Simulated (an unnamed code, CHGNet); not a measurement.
Enthalpy of formation of tetradymite Bi₂Se₃: levels of theory against measurement

Reference value: -0.291 ± 0.007 eV/atom (measured, 298 K, copied from a table, unchecked, no zero-point or thermal correction; as tabulated in Wang et al. (2021), doi:10.1038/s41598-021-94550-5).

| level (code) | value (eV/atom) | difference (eV/atom) |
|---|---|---|
| CHGNet-r²SCAN | -0.452 | -0.161 |
| LDA (unnamed code) | -0.366 | -0.075 |
| PBE (unnamed code) | -0.392 | -0.101 |
| PBEsol (unnamed code) | -0.379 | -0.088 |
| PBE-D3(BJ) (unnamed code) | -0.402 | -0.111 |
| PBE-D4 (unnamed code) | -0.403 | -0.112 |
| rVV10 (unnamed code) | -0.385 | -0.094 |
| r²SCAN (unnamed code) | -0.431 | -0.140 |
| r²SCAN-D4 (unnamed code) | -0.440 | -0.149 |
| r²SCAN+rVV10 (unnamed code) | -0.439 | -0.148 |
| HSE06 (unnamed code) | -0.388 | -0.097 |

Once the reference is moved by up to 0.100 eV/atom (a margin picked here for doubts on the reference and the settings, and for temperature and zero-point motion) and values less than 0.010 eV/atom apart count as equal, the nearest can be LDA (-0.075 eV/atom), PBEsol (-0.088 eV/atom), rVV10 (-0.094 eV/atom), HSE06 (-0.097 eV/atom) or PBE (-0.101 eV/atom). Of all levels in the table, CHGNet-r²SCAN (-0.161 eV/atom) misses by most.

The measured value isn't corrected to a static lattice, so vibrations enter the comparison.  Density-functional levels without +SOC have no spin–orbit coupling, which shifts binding energies of heavy elements. LDA: LDA has no dispersion term either, though it tends to give short spacings of layers, chains or molecules. PBE, PBEsol, r²SCAN, HSE06: the cell comes from a level without a dispersion term, which matters for the spacing of layers, chains or molecules. Each level is taken at its own relaxed cell. The unnamed code's density-functional and Hartree–Fock values are scalar-relativistic unless marked +SOC, with PAW data made under PBE.

Machine-learned potentials (CHGNet-r²SCAN) are trained on DFT data: a solid inside that data is no test of them.

Differences are worked out from the printed values.

The unnamed code is an electronic-structure program.
